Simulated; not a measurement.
# BH2+ (triplet): correlated methods under varied settings at angle H2–B1–H3 = 108.3°, part 2 of 2

Gaussian basis; the settings change from run to run.

## (8) MRCISD+Q(4,6)/def2-mTZVP

in.yaml reads:

```yaml
crystal:
  periodic: [false, false, false]
  atoms:
    - {symbol: B, position_ang: [0.000000, 0.000000, -0.118817]}
    - {symbol: H, position_ang: [0.000000, 1.046328, 0.637207]}
    - {symbol: H, position_ang: [0.000000, -1.046328, 0.637207]}
basis:
  gaussian: {orbitals: def2-mTZVP}
total_charge: 1
magnetization: {spin_polarized: false, initial_magnetization: 2}
correlation: {method: fic_mrcisd_q, electrons: valence, active_space: {window: {electrons: 4, orbitals: 6}, states: [{multiplicity: 3, weights: [1, 1, 1, 1]}], root: 0}}
accuracy: high
```

Run with:

```console
> dft run in.yaml --threads 1 --pin off --events-out ev --progress --plain --max-ram 2393MiB
```

The program printed:

```text
Functional definition: HF
  name "HF"
  cite "Fock, Z. Phys. 61, 126 (1930) doi:10.1007/BF01340294"
  parent pbe
  exchange = exact_x
  correlation = 0
461 factors; integrals over basis functions are off by at most 3.5e-9 eV
mean field evaluation 1: about -688.0781 eV, gradient 7.1e0 eV
mean field evaluation 2: about -688.0784 eV, gradient 7.1e0 eV
mean field evaluation 4: about -688.6469 eV, gradient 6.1e-1 eV
mean field evaluation 8: about -688.6545 eV, gradient 9.0e-4 eV
mean field evaluation 16: about -688.6442 eV, gradient 2.9e-1 eV
mean field -688.65449783 eV, -25.3075860085 hartree, gradient 2.3e-8 eV, S^2 2.000000; 2 other end points of the search recorded, 0 dependent functions left out
reference -688.65449783 eV, -25.3075860085 hartree; 4, 2 occupied and 21, 23 virtual orbitals, 461 factors
state -689.73717627 eV, -25.3473737072 hartree
state -687.45747999 eV, -25.2635964143 hartree
state -685.49724567 eV, -25.1915591317 hartree
state -684.18133800 eV, -25.1432004169 hartree
contracted CI cycle   1: correlation 0.00000000 eV, 0.0000000000 hartree, residual 6.65e0 eV
contracted CI cycle   2: correlation -0.61666877 eV, -0.0226621593 hartree, residual 1.33e0 eV
contracted CI cycle   3: correlation -0.64006287 eV, -0.0235218767 hartree, residual 2.43e-1 eV
contracted CI cycle   4: correlation -0.64086542 eV, -0.0235513696 hartree, residual 5.53e-2 eV
contracted CI cycle   5: correlation -0.64090346 eV, -0.0235527677 hartree, residual 1.08e-2 eV
contracted CI cycle   6: correlation -0.64090481 eV, -0.0235528175 hartree, residual 2.04e-3 eV
contracted CI cycle   7: correlation -0.64090486 eV, -0.0235528193 hartree, residual 3.82e-4 eV
contracted CI cycle   8: correlation -0.64090486 eV, -0.0235528193 hartree, residual 8.98e-5 eV
contracted CI cycle   9: correlation -0.64090486 eV, -0.0235528193 hartree, residual 1.92e-5 eV
state -689.73717627 eV, -25.3473737072 hartree; corrected -690.38539492 eV, -25.3711953033 hartree
contracted CI cycle   1: correlation 0.00000000 eV, 0.0000000000 hartree, residual 7.25e0 eV
contracted CI cycle   2: correlation -0.77390156 eV, -0.0284403579 hartree, residual 1.40e0 eV
contracted CI cycle   3: correlation -0.80173070 eV, -0.0294630599 hartree, residual 2.61e-1 eV
contracted CI cycle   4: correlation -0.80272832 eV, -0.0294997215 hartree, residual 5.64e-2 eV
contracted CI cycle   5: correlation -0.80277158 eV, -0.0295013113 hartree, residual 1.10e-2 eV
contracted CI cycle   6: correlation -0.80277307 eV, -0.0295013663 hartree, residual 2.24e-3 eV
contracted CI cycle   7: correlation -0.80277313 eV, -0.0295013685 hartree, residual 4.89e-4 eV
contracted CI cycle   8: correlation -0.80277314 eV, -0.0295013686 hartree, residual 1.16e-4 eV
contracted CI cycle   9: correlation -0.80277314 eV, -0.0295013686 hartree, residual 2.29e-5 eV
contracted CI cycle  10: correlation -0.80277314 eV, -0.0295013686 hartree, residual 4.22e-6 eV
state -687.45747999 eV, -25.2635964143 hartree; corrected -688.27229219 eV, -25.2935402103 hartree
contracted CI cycle   1: correlation 0.00000000 eV, 0.0000000000 hartree, residual 6.71e0 eV
contracted CI cycle   2: correlation -0.66982435 eV, -0.0246155910 hartree, residual 1.37e0 eV
contracted CI cycle   3: correlation -0.69690745 eV, -0.0256108764 hartree, residual 2.88e-1 eV
contracted CI cycle   4: correlation -0.69824201 eV, -0.0256599207 hartree, residual 7.17e-2 eV
contracted CI cycle   5: correlation -0.69830968 eV, -0.0256624076 hartree, residual 1.57e-2 eV
contracted CI cycle   6: correlation -0.69831267 eV, -0.0256625172 hartree, residual 3.41e-3 eV
contracted CI cycle   7: correlation -0.69831283 eV, -0.0256625231 hartree, residual 8.04e-4 eV
contracted CI cycle   8: correlation -0.69831284 eV, -0.0256625234 hartree, residual 1.77e-4 eV
contracted CI cycle   9: correlation -0.69831284 eV, -0.0256625234 hartree, residual 3.66e-5 eV
contracted CI cycle  10: correlation -0.69831284 eV, -0.0256625234 hartree, residual 8.13e-6 eV
state -685.49724567 eV, -25.1915591317 hartree; corrected -686.20616861 eV, -25.2176115691 hartree
contracted CI cycle   1: correlation 0.00000000 eV, 0.0000000000 hartree, residual 6.36e0 eV
contracted CI cycle   2: correlation -0.62452982 eV, -0.0229510477 hartree, residual 1.22e0 eV
contracted CI cycle   3: correlation -0.64713875 eV, -0.0237819103 hartree, residual 2.41e-1 eV
contracted CI cycle   4: correlation -0.64803815 eV, -0.0238149627 hartree, residual 5.74e-2 eV
contracted CI cycle   5: correlation -0.64808650 eV, -0.0238167395 hartree, residual 1.25e-2 eV
contracted CI cycle   6: correlation -0.64808848 eV, -0.0238168122 hartree, residual 2.68e-3 eV
contracted CI cycle   7: correlation -0.64808857 eV, -0.0238168155 hartree, residual 6.43e-4 eV
contracted CI cycle   8: correlation -0.64808857 eV, -0.0238168157 hartree, residual 1.49e-4 eV
contracted CI cycle   9: correlation -0.64808857 eV, -0.0238168157 hartree, residual 3.02e-5 eV
contracted CI cycle  10: correlation -0.64808857 eV, -0.0238168157 hartree, residual 5.84e-6 eV
state -684.18133800 eV, -25.1432004169 hartree; corrected -684.83807207 eV, -25.1673349488 hartree
Total energy: -690.38539492 eV, -25.3711953033 hartree
```

It took 0.88 s on 1 thread of Arm Neoverse V2, shared host.

From the report: 60 determinants; active occupations (of the averaged states) 1.57, 1.26, 0.60, 0.51, 0.03, 0.03.

## (9) CCSDT(Q)/B/6-31++G**

in.yaml reads:

```yaml
crystal:
  periodic: [false, false, false]
  atoms:
    - {symbol: B, position_ang: [0.000000, 0.000000, -0.118817]}
    - {symbol: H, position_ang: [0.000000, 1.046328, 0.637207]}
    - {symbol: H, position_ang: [0.000000, -1.046328, 0.637207]}
basis:
  gaussian: {orbitals: "6-31++G**", fitting: {mean_field: def2-universal-jkfit}}
total_charge: 1
magnetization: {spin_polarized: true, initial_magnetization: 2}
hamiltonian: {xc: {name: B3LYP}}
correlation: {method: ccsdt_q_b, electrons: outside_noble_gas}
scf: {lower_state_search: off}
```

The command is unchanged.

The program printed, cut to the lines that bear on the results:

```text
Functional definition: B3LYP
  name "B3LYP"
  cite "Stephens, Devlin, Chabalowski & Frisch, J. Phys. Chem. 98, 11623 (1994) doi:10.1021/j100096a001"
  cite "Becke, Phys. Rev. A 38, 3098 (1988) doi:10.1103/PhysRevA.38.3098"
  cite "Lee, Yang & Parr, Phys. Rev. B 37, 785 (1988) doi:10.1103/PhysRevB.37.785"
  cite "Vosko, Wilk & Nusair, Can. J. Phys. 58, 1200 (1980) doi:10.1139/p80-159"
[...]
111 factors; integrals over basis functions are off by at most 3.2e-1 eV
[...]
mean field -693.04087384 eV, -25.4687823537 hartree, gradient 2.3e-6 eV, S^2 2.005702; 0 other end points of the search recorded, 0 dependent functions left out
1 core orbitals not correlated: weight in the atoms' cores, before any rotation towards them, 1.000 or more for the frozen orbitals, at most 0.000 for the correlated occupied ones
reference -688.72525504 eV, -25.3101862881 hartree; 3, 1 occupied and 27, 29 virtual orbitals, 111 factors
second order -1.28395339 eV of doubles, -0.06597715 eV of singles
cycle   1  -1.61244482 eV  change   -2.6e-1 eV  update   4.4e-2
[...]
cycle  13  -1.79209877 eV  change   -3.9e-8 eV  update   7.6e-8
perturbative correction -0.00027047 eV, -0.0000099395 hartree
Total energy: -690.51762428 eV, -25.3760546426 hartree
Checks for a lower state left out: stability, starts, cluster_reference, orbital_swaps, neighbouring_geometries, increment
```

Run time: 1.3 s. Hardware: 1 thread of Arm Neoverse V2, shared host.

From the report: ⟨S²⟩ of the determinant 2.006 (pure triplet: 2.00); correlation -1.7924 eV; T1 0.010; largest double amplitude 0.07. The orbitals are Kohn-Sham ones, so correlation energy and T1 don't compare with those on Hartree-Fock orbitals.

## (10) BCCD on UHF/cc-pVDZ

in.yaml reads:

```yaml
crystal:
  periodic: [false, false, false]
  atoms:
    - {symbol: B, position_ang: [0.000000, 0.000000, -0.118817]}
    - {symbol: H, position_ang: [0.000000, 1.046328, 0.637207]}
    - {symbol: H, position_ang: [0.000000, -1.046328, 0.637207]}
basis:
  gaussian: {orbitals: cc-pVDZ, fitting: {mean_field: def2-universal-jkfit}}
total_charge: 1
magnetization: {spin_polarized: true, initial_magnetization: 2}
correlation: {method: bccd, electrons: valence}
scf: {lower_state_search: off}
output: {forces: true}
```

Launched as before.

The program printed, cut to the lines that bear on the results:

```text
Functional definition: HF
  name "HF"
  cite "Fock, Z. Phys. 61, 126 (1930) doi:10.1007/BF01340294"
  parent pbe
[...]
111 factors; integrals over basis functions are off by at most 3.6e-1 eV
[...]
mean field -688.90385541 eV, -25.3167497306 hartree, gradient 6.9e-7 eV, S^2 2.023543; 0 other end points of the search recorded, 0 dependent functions left out
1 core orbitals not correlated: weight in the atoms' cores, before any rotation towards them, 1.000 or more for the frozen orbitals, at most 0.000 for the correlated occupied ones
reference -688.90385541 eV, -25.3167497306 hartree; 3, 1 occupied and 20, 22 virtual orbitals, 111 factors
second order -1.15161606 eV of doubles, -0.00000000 eV of singles
cycle   1  -1.46934519 eV  change   -3.2e-1 eV  update   5.0e-2
[...]
cycle  10  -1.65805559 eV  change    4.1e-6 eV  update   9.0e-7
[...]
Total energy: -690.56191101 eV, -25.3776821498 hartree
Atom 0 at     0.000000     0.000000    -0.118817 Å, force    -0.000000     0.000000    -2.348692 eV/Å
Atom 1 at     0.000000     1.046328     0.637207 Å, force     0.000000    -0.037809     1.174346 eV/Å
Atom 2 at     0.000000    -1.046328     0.637207 Å, force    -0.000000     0.037809     1.174346 eV/Å
Dipole moment:     0.000000    -0.000000     0.208721 e Å
Checks for a lower state left out: starts, cluster_reference, orbital_swaps, neighbouring_geometries, increment
```

Wall time 0.3 s (1 thread of Arm Neoverse V2, shared host).

From the report: ⟨S²⟩ of the determinant 2.024 (pure triplet: 2.00); correlation -1.6581 eV; largest double amplitude 0.09.

## (11) All runs side by side

 † marks a result that the program doubts.

```csv
level,correlated,functions,energy (eV),time
"NEVPT2(2,10)/cc-pVDZ (excited root 2 of an average)",outside noble gas,24,-682.7878,1 s
HF/6-31++G**,,31,-688.6433,0.09 s
"NEVPT4(SD)(2,8)/6-31G (beside a point charge) †",outside noble gas,13,-692.4551,1 s
MP2 on UHF/def2-SVPD,all,36,-689.5097,0.18 s
"NEVPT2(4,4)/cc-pVDZ (lowest root of an average)",valence,24,-690.1134,0.15 s
"CASSCF(2,5)/def2-mTZVP",,25,-688.7177,0.21 s
"MRCISD+Q(4,6)/def2-mTZVP (lowest root of an average)",valence,25,-690.3854,0.88 s
CCSDT(Q)/B/6-31++G** (on B3LYP orbitals),outside noble gas,31,-690.5176,1.3 s
BCCD on UHF/cc-pVDZ,valence,24,-690.5619,0.3 s
```

## (12) Summary of results

The summary covers parts 1 to 2.

```
quantity                                            value
    runs                                                9
quickest                             HF/6-31++G**, 0.09 s
 slowest  CCSDT(Q)/B/6-31++G** (on B3LYP orbitals), 1.3 s
```

**Reading.** Total energies in different bases, with other cores or another treatment of relativity can't be set against each other. CCSDT(Q)/B/6-31++G** (on B3LYP orbitals) took 14 times as long as HF/6-31++G**; the jobs differ in more than the method.
